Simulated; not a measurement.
Chalcopyrite CdSnAs2 was calculated with rVV10 (plane waves, PAW).

Settings: plane-wave cutoff 520 eV, 8×8×8 k mesh, Fermi–Dirac smearing 0.01 eV, scalar-relativistic PAW data made under PBE.

Properties against volume (c/a barely changes):

Shape and atoms are relaxed at each volume.

```csv
V (Å³/atom),P (GPa),direct gap at Γ (eV)
28.637,2.13,0.109
29.233,1.01,0.106
29.830,0.01,0.103
30.427,-0.88,0.101
31.023,-1.67,0.099
```

A straight line through the gaps at Γ against ln V gives a volume deformation potential dE_g(Γ)/d ln V of -0.1 eV: the gap at Γ widens slightly under compression. A gap between p-like valence bands and an s-like conduction band would respond far more strongly. The band order at Γ is thus most likely inverted at this level: the s-like state lies below, and the gap is a crystal-field splitting of p-like states, not the s–p gap that is measured.

Measured, for comparison: band gap 0.26 eV (temperature not stated, not corrected to a static lattice, direct or pseudo-direct at Γ; as tabulated in Ghosh et al. (2024), arXiv:2401.16805).

Note: the relaxation could not lower the start's symmetry, so the cell can be a saddle point above a distorted one; the bulk modulus comes from volumes at which shape and atoms were relaxed.

Spin–orbit coupling is not included; it can close the smallest gap of 0.07 eV.
